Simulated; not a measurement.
**SiH₂O+ (doublet): correlated methods under varied settings**

What do other methods and options give for SiH₂O+ (doublet) at this geometry, and how long do they take?

Method: the settings change from run to run; program: unnamed code, Gaussian basis.

38 further runs of the same task are left out: 14 for a known fault of the program, 11 that didn't finish, 13 set aside as unsound or not needed.

### Step 1. What is computed

The geometry is a PBE0/def2-TZVP stationary point (not a proven minimum) of the parent state, kept for this charge and spin.

4 atoms, charge 1, spin multiplicity 2.

Atoms are counted from 1 here; the program's logs count them from 0.

Bond lengths: Si1–O2 1.654 Å, Si1–H3 1.497 Å, O2–H4 0.960 Å. Angles: O2–Si1–H3 116.3°, Si1–O2–H4 116.5°.

### Step 2. CCSDT(Q) on UHF/STO-3G

Input file in.yaml:

```yaml
crystal:
  periodic: [false, false, false]
  atoms:
    - {symbol: Si, position_ang: [0.025157, -0.096377, 0.597723]}
    - {symbol: O, position_ang: [-0.094714, 0.094069, -1.040960]}
    - {symbol: H, position_ang: [0.079727, 1.161161, 1.408550]}
    - {symbol: H, position_ang: [0.722716, 0.031127, -1.540129]}
basis:
  gaussian: {orbitals: STO-3G, point_charges: [{charge: -0.50, position_ang: [5.591, 0.967, 0.436]}]}
total_charge: 1
magnetization: {spin_polarized: true, initial_magnetization: 1}
correlation: {method: ccsdt_q, electrons: outside_noble_gas}
scf: {lower_state_search: full}
```

Command:

```bash
$ dft run in.yaml --threads 1 --pin off --events-out ev --progress --plain --max-ram 2393MiB
```

Standard output, shortened:

```text
Functional definition: HF
  name "HF"
  cite "Fock, Z. Phys. 61, 126 (1930) doi:10.1007/BF01340294"
  parent pbe
[...]
265 factors; integrals over basis functions are off by at most 5.2e-8 eV
[...]
mean field -9806.83267256 eV, -360.3944534068 hartree, gradient 2.0e-6 eV, S^2 0.769771; 4 other end points of the search recorded, 0 dependent functions left out
6 core orbitals not correlated: weight in the atoms' cores, before any rotation towards them, 1.000 or more for the frozen orbitals, at most 0.000 for the correlated occupied ones
reference -9806.83267256 eV, -360.3944534068 hartree; 6, 5 occupied and 4, 5 virtual orbitals, 265 factors
second order -2.00884852 eV of doubles, -0.00000000 eV of singles
cycle   1  -2.26358667 eV  change   -2.5e-1 eV  update   1.1e-1
[...]
cycle  23  -2.81670436 eV  change   -3.4e-7 eV  update   9.3e-7
perturbative correction -0.00447331 eV, -0.0001643913 hartree
Total energy: -9809.65385023 eV, -360.4981297739 hartree
```

Run time: 0.72 s. Hardware: 1 thread of Arm Neoverse V1, shared host.

From the report: ⟨S²⟩ of the determinant 0.770 (pure doublet: 0.75); correlation -2.8212 eV; T1 0.039; largest double amplitude 0.07.

### Step 3. HF/STO-3G

Input file in.yaml:

```yaml
crystal:
  periodic: [false, false, false]
  atoms:
    - {symbol: Si, position_ang: [0.025157, -0.096377, 0.597723]}
    - {symbol: O, position_ang: [-0.094714, 0.094069, -1.040960]}
    - {symbol: H, position_ang: [0.079727, 1.161161, 1.408550]}
    - {symbol: H, position_ang: [0.722716, 0.031127, -1.540129]}
basis:
  gaussian: {orbitals: STO-3G}
total_charge: 1
magnetization: {spin_polarized: false, initial_magnetization: 1}
hamiltonian: {xc: hf}
output: {orbitals: {seedname: orbitals}}
```

Launched as before.

Standard output:

```text
Functional definition: HF
  name "HF"
  cite "Fock, Z. Phys. 61, 126 (1930) doi:10.1007/BF01340294"
  parent pbe
  exchange = exact_x
  correlation = 0
188 factors; integrals over basis functions are off by at most 5.1e-5 eV
mean field evaluation 1: about -9800.2084 eV, gradient 3.4e1 eV
mean field evaluation 2: about -9800.2363 eV, gradient 3.4e1 eV
mean field evaluation 4: about -9805.1827 eV, gradient 3.8e0 eV
mean field evaluation 8: about -9805.3999 eV, gradient 1.4e-1 eV
mean field evaluation 16: about -9800.6459 eV, gradient 1.5e1 eV
mean field evaluation 32: about -9802.7018 eV, gradient 2.8e0 eV
mean field -9805.39761424 eV, -360.3417159861 hartree, gradient 9.6e-6 eV, S^2 0.750000; 0 other end points of the search recorded, 0 dependent functions left out
reference -9805.39761424 eV, -360.3417159861 hartree; 12, 11 occupied and 4, 5 virtual orbitals, 188 factors
Total energy: -9805.39761424 eV, -360.3417159861 hartree
```

Wall time 0.09 s (1 thread of Arm Neoverse V1, shared host).

### Step 4. CCSDT(Q) on UHF/STO-3G

in.yaml: that of step 3 with these lines changed.

```diff
@@ -10,4 +10,4 @@
 total_charge: 1
-magnetization: {spin_polarized: false, initial_magnetization: 1}
-hamiltonian: {xc: hf}
-output: {orbitals: {seedname: orbitals}}
+magnetization: {spin_polarized: true, initial_magnetization: 1}
+correlation: {method: ccsdt_q, electrons: outside_noble_gas}
+scf: {lower_state_search: light}
```

Same command.

Standard output, shortened:

```text
Functional definition: HF
  name "HF"
  cite "Fock, Z. Phys. 61, 126 (1930) doi:10.1007/BF01340294"
  parent pbe
[...]
265 factors; integrals over basis functions are off by at most 5.2e-8 eV
[...]
mean field -9805.49210506 eV, -360.3451884597 hartree, gradient 2.4e-6 eV, S^2 0.769985; 1 other end points of the search recorded, 0 dependent functions left out
6 core orbitals not correlated: weight in the atoms' cores, before any rotation towards them, 1.000 or more for the frozen orbitals, at most 0.000 for the correlated occupied ones
reference -9805.49210506 eV, -360.3451884597 hartree; 6, 5 occupied and 4, 5 virtual orbitals, 265 factors
second order -2.01462572 eV of doubles, -0.00000000 eV of singles
cycle   1  -2.26948870 eV  change   -2.5e-1 eV  update   1.1e-1
[...]
cycle  23  -2.82576981 eV  change   -3.0e-7 eV  update   1.0e-6
perturbative correction -0.00467283 eV, -0.0001717232 hartree
Total energy: -9808.32254770 eV, -360.4492053083 hartree
```

Wall time 0.66 s (1 thread of Arm Neoverse V1, shared host).

From the report: ⟨S²⟩ of the determinant 0.770 (pure doublet: 0.75); correlation -2.8304 eV; T1 0.039; largest double amplitude 0.07.

### Step 5. CASSCF(1,4)/cc-pVDZ

Input file in.yaml:

```yaml
crystal:
  periodic: [false, false, false]
  atoms:
    - {symbol: Si, position_ang: [0.025157, -0.096377, 0.597723]}
    - {symbol: O, position_ang: [-0.094714, 0.094069, -1.040960]}
    - {symbol: H, position_ang: [0.079727, 1.161161, 1.408550]}
    - {symbol: H, position_ang: [0.722716, 0.031127, -1.540129]}
basis:
  gaussian: {orbitals: cc-pVDZ}
total_charge: 1
magnetization: {spin_polarized: false, initial_magnetization: 1}
correlation: {active_space: {window: {electrons: 1, orbitals: 4}}}
```

The command is unchanged.

Standard output:

```text
Functional definition: HF
  name "HF"
  cite "Fock, Z. Phys. 61, 126 (1930) doi:10.1007/BF01340294"
  parent pbe
  exchange = exact_x
  correlation = 0
398 factors; integrals over basis functions are off by at most 1.3e-3 eV
mean field evaluation 1: about -9914.0416 eV, gradient 6.4e1 eV
mean field evaluation 2: about -9914.0834 eV, gradient 6.4e1 eV
mean field evaluation 4: about -9922.0545 eV, gradient 9.4e0 eV
mean field evaluation 8: about -9922.4319 eV, gradient 7.5e-1 eV
mean field evaluation 16: about -9922.4386 eV, gradient 2.7e-6 eV
mean field evaluation 32: about -9911.2220 eV, gradient 6.8e1 eV
mean field -9922.43864376 eV, -364.6428944878 hartree, gradient 2.7e-6 eV, S^2 0.750000; 1 other end points of the search recorded, 0 dependent functions left out
reference -9922.43864376 eV, -364.6428944878 hartree; 12, 11 occupied and 30, 31 virtual orbitals, 398 factors
state -9922.43864376 eV, -364.6428944878 hartree
Total energy: -9922.43864376 eV, -364.6428944878 hartree
```

Run time: 0.6 s. Hardware: 1 thread of Arm Neoverse V1, shared host.

From the report: 4 determinants; active occupations 1.00, 0.00, 0.00, 0.00. With so small a space the active step adds no correlation: the energy is the mean field's.

### Step 6. HF/6-31G*

in.yaml: that of step 5 with these lines changed.

```diff
@@ -8,5 +8,7 @@
 basis:
-  gaussian: {orbitals: cc-pVDZ}
+  gaussian: {orbitals: "6-31G*"}
 total_charge: 1
 magnetization: {spin_polarized: false, initial_magnetization: 1}
-correlation: {active_space: {window: {electrons: 1, orbitals: 4}}}
+hamiltonian: {xc: hf}
+accuracy: high
+output: {forces: true, orbitals: {seedname: orbitals}}
```

Launched as before.

Standard output, shortened:

```text
Functional definition: HF
  name "HF"
  cite "Fock, Z. Phys. 61, 126 (1930) doi:10.1007/BF01340294"
  parent pbe
[...]
721 factors; integrals over basis functions are off by at most 3.9e-9 eV
[...]
mean field -9921.79916265 eV, -364.6193939904 hartree, gradient 3.8e-8 eV, S^2 0.750000; 0 other end points of the search recorded, 0 dependent functions left out
[...]
reference -9921.79916265 eV, -364.6193939904 hartree; 12, 11 occupied and 26, 27 virtual orbitals, 721 factors
Total energy: -9921.79916265 eV, -364.6193939904 hartree
Atom 0 at     0.025157    -0.096377     0.597723 Å, force    -0.421262     0.884463    -2.252851 eV/Å
Atom 1 at    -0.094714     0.094069    -1.040960 Å, force     0.843440    -0.379530     2.975200 eV/Å
Atom 2 at     0.079727     1.161161     1.408550 Å, force    -0.088030    -0.488421    -0.188762 eV/Å
Atom 3 at     0.722716     0.031127    -1.540129 Å, force    -0.334148    -0.016512    -0.533587 eV/Å
Dipole moment:     0.370607    -0.122378     0.556756 e Å
```

It took 0.72 s on 1 thread of Arm Neoverse V1, shared host.

### Step 7. BCCD(T)/6-31G*

in.yaml: that of step 6 with these lines changed.

```diff
@@ -11,4 +11,3 @@
 magnetization: {spin_polarized: false, initial_magnetization: 1}
-hamiltonian: {xc: hf}
-accuracy: high
-output: {forces: true, orbitals: {seedname: orbitals}}
+hamiltonian: {xc: {name: PBE0}}
+correlation: {method: bccd_t, electrons: outside_noble_gas}
```

Same command.

Standard output, shortened:

```text
Functional definition: PBE0
  name "PBE0"
  cite "Adamo & Barone, J. Chem. Phys. 110, 6158 (1999) doi:10.1063/1.478522"
  cite "Perdew, Burke & Ernzerhof, Phys. Rev. Lett. 77, 3865 (1996) doi:10.1103/PhysRevLett.77.3865"
  parent pbe
[...]
356 factors; integrals over basis functions are off by at most 1.1e-3 eV
[...]
mean field -9941.31476992 eV, -365.3365793293 hartree, gradient 1.6e-6 eV, S^2 0.750000; 0 other end points of the search recorded, 0 dependent functions left out
[...]
6 core orbitals not correlated: weight in the atoms' cores, before any rotation towards them, 1.000 or more for the frozen orbitals, at most 0.000 for the correlated occupied ones
reference -9921.41966355 eV, -364.6054476557 hartree; 6, 5 occupied and 26, 27 virtual orbitals, 356 factors
second order -6.84164585 eV of doubles, -0.28767453 eV of singles
cycle   1  -6.87822797 eV  change    2.4e-1 eV  update   1.0e-1
[...]
cycle  12  -7.20822342 eV  change   -7.6e-7 eV  update   1.3e-5
perturbative correction -0.19364741 eV, -0.0071164111 hartree
Total energy: -9928.82153438 eV, -364.8774613915 hartree
```

Wall time 2 s (1 thread of Arm Neoverse V1, shared host).

From the report: correlation -7.4019 eV; largest double amplitude 0.03.

### Step 8. MP2 on UHF/STO-3G

Input file in.yaml:

```yaml
crystal:
  periodic: [false, false, false]
  atoms:
    - {symbol: Si, position_ang: [0.025157, -0.096377, 0.597723]}
    - {symbol: O, position_ang: [-0.094714, 0.094069, -1.040960]}
    - {symbol: H, position_ang: [0.079727, 1.161161, 1.408550]}
    - {symbol: H, position_ang: [0.722716, 0.031127, -1.540129]}
basis:
  gaussian: {orbitals: STO-3G}
total_charge: 1
magnetization: {spin_polarized: true, initial_magnetization: 1}
hamiltonian: {pseudopotentials: {relativity: none}}
correlation: {method: mp2, electrons: outside_noble_gas}
accuracy: high
```

Launched as before.

Standard output:

```text
Functional definition: HF
  name "HF"
  cite "Fock, Z. Phys. 61, 126 (1930) doi:10.1007/BF01340294"
  parent pbe
  exchange = exact_x
  correlation = 0
267 factors; integrals over basis functions are off by at most 2.3e-8 eV
mean field evaluation 1: about -9800.2639 eV, gradient 2.5e1 eV
mean field evaluation 2: about -9800.2972 eV, gradient 2.5e1 eV
mean field evaluation 4: about -9805.3882 eV, gradient 2.1e0 eV
mean field evaluation 8: about -9805.4952 eV, gradient 6.4e-3 eV
mean field evaluation 16: about -9803.9950 eV, gradient 5.0e0 eV
mean field -9805.49210506 eV, -360.3451884598 hartree, gradient 1.6e-8 eV, S^2 0.769985; 1 other end points of the search recorded, 0 dependent functions left out
6 core orbitals not correlated: weight in the atoms' cores, before any rotation towards them, 1.000 or more for the frozen orbitals, at most 0.000 for the correlated occupied ones
reference -9805.49210506 eV, -360.3451884598 hartree; 6, 5 occupied and 4, 5 virtual orbitals, 267 factors
second order -2.01462572 eV of doubles, -0.00000000 eV of singles
Total energy: -9807.50673078 eV, -360.4192245894 hartree
```

Wall time 0.12 s (1 thread of Arm Neoverse V1, shared host).

From the report: ⟨S²⟩ of the determinant 0.770 (pure doublet: 0.75).

### Step 9. CCSD/cc-pVDZ

in.yaml: that of step 8 with these lines changed.

```diff
@@ -8,7 +8,6 @@
 basis:
-  gaussian: {orbitals: STO-3G}
+  gaussian: {orbitals: cc-pVDZ}
 total_charge: 1
 magnetization: {spin_polarized: true, initial_magnetization: 1}
-hamiltonian: {pseudopotentials: {relativity: none}}
-correlation: {method: mp2, electrons: outside_noble_gas}
-accuracy: high
+hamiltonian: {xc: {name: PBE}}
+correlation: {method: ccsd, electrons: all}
```

The command is unchanged.

Standard output, shortened:

```text
Functional definition: PBE
  name "PBE"
  cite "Perdew, Burke & Ernzerhof, Phys. Rev. Lett. 77, 3865 (1996) doi:10.1103/PhysRevLett.77.3865"
  parent pbe
[...]
398 factors; integrals over basis functions are off by at most 1.3e-3 eV
[...]
mean field -9941.33392079 eV, -365.3372831109 hartree, gradient 2.9e-6 eV, S^2 0.753162; 0 other end points of the search recorded, 0 dependent functions left out
reference -9921.82452300 eV, -364.6203259660 hartree; 12, 11 occupied and 30, 31 virtual orbitals, 398 factors
second order -7.75174644 eV of doubles, -0.53293549 eV of singles
cycle   1  -7.79960316 eV  change    4.6e-1 eV  update   1.1e-1
[...]
cycle  10  -8.20568744 eV  change    2.4e-5 eV  update   2.4e-5
Total energy: -9930.03021044 eV, -364.9218794173 hartree
```

Wall time 2.6 s (1 thread of Arm Neoverse V1, shared host).

From the report: ⟨S²⟩ of the determinant 0.753 (pure doublet: 0.75); correlation -8.2057 eV; T1 0.016; largest double amplitude 0.04. The orbitals are Kohn-Sham ones, so correlation energy and T1 don't compare with those on Hartree-Fock orbitals.

### Step 10. MP2 on ROHF/cc-pVDZ

in.yaml: that of step 9 with these lines changed.

```diff
@@ -10,4 +10,4 @@
 total_charge: 1
-magnetization: {spin_polarized: true, initial_magnetization: 1}
-hamiltonian: {xc: {name: PBE}}
-correlation: {method: ccsd, electrons: all}
+magnetization: {spin_polarized: false, initial_magnetization: 1}
+correlation: {method: mp2, electrons: outside_noble_gas}
+accuracy: high
```

Same command.

Standard output, shortened:

```text
Functional definition: HF
  name "HF"
  cite "Fock, Z. Phys. 61, 126 (1930) doi:10.1007/BF01340294"
  parent pbe
[...]
867 factors; integrals over basis functions are off by at most 3.6e-9 eV
[...]
mean field -9922.43872220 eV, -364.6428973705 hartree, gradient 2.3e-8 eV, S^2 0.750000; 1 other end points of the search recorded, 0 dependent functions left out
[...]
6 core orbitals not correlated: weight in the atoms' cores, before any rotation towards them, 1.000 or more for the frozen orbitals, at most 0.000 for the correlated occupied ones
reference -9922.43872220 eV, -364.6428973705 hartree; 6, 5 occupied and 30, 31 virtual orbitals, 867 factors
second order -6.87152019 eV of doubles, -0.04167460 eV of singles
Total energy: -9929.35191700 eV, -364.8969525932 hartree
```

It took 0.81 s on 1 thread of Arm Neoverse V1, shared host.

### Step 11. The runs in one table

Where basis and cores are those of an earlier UCCSDT(Q)/cc-pVDZ run (-9930.0867 eV), and the state is the same kind, the miss against it is given.

| level | correlated | functions | energy (eV) | from UCCSDT(Q) (meV) | time |
| --- | --- | --- | --- | --- | --- |
| CCSDT(Q) on UHF/STO-3G (beside a point charge) | outside noble gas | 16 | -9809.6539 |  | 0.72 s |
| HF/STO-3G |  | 16 | -9805.3976 |  | 0.09 s |
| CCSDT(Q) on UHF/STO-3G | outside noble gas | 16 | -9808.3225 |  | 0.66 s |
| CASSCF(1,4)/cc-pVDZ |  | 42 | -9922.4386 | 7648.1 | 0.6 s |
| HF/6-31G* |  | 38 | -9921.7992 |  | 0.72 s |
| BCCD(T)/6-31G* (on PBE0 orbitals) | outside noble gas | 38 | -9928.8215 |  | 2 s |
| MP2 on UHF/STO-3G | outside noble gas | 16 | -9807.5067 |  | 0.12 s |
| CCSD/cc-pVDZ (on PBE orbitals) | all | 42 | -9930.0302 |  | 2.6 s |
| MP2 on ROHF/cc-pVDZ | outside noble gas | 42 | -9929.3519 | 734.8 | 0.81 s |

### Step 12. Results

| quantity | value |
| --- | --- |
| runs | 9 |
| quickest | HF/STO-3G, 0.09 s |
| slowest | CCSD/cc-pVDZ (on PBE orbitals), 2.6 s |

Total energies in different bases, with other cores or another treatment of relativity can't be set against each other. CCSD/cc-pVDZ (on PBE orbitals) took 29 times as long as HF/STO-3G; the jobs differ in more than the method. Hartree-Fock, CASSCF and CASCI lack dynamic correlation by design.
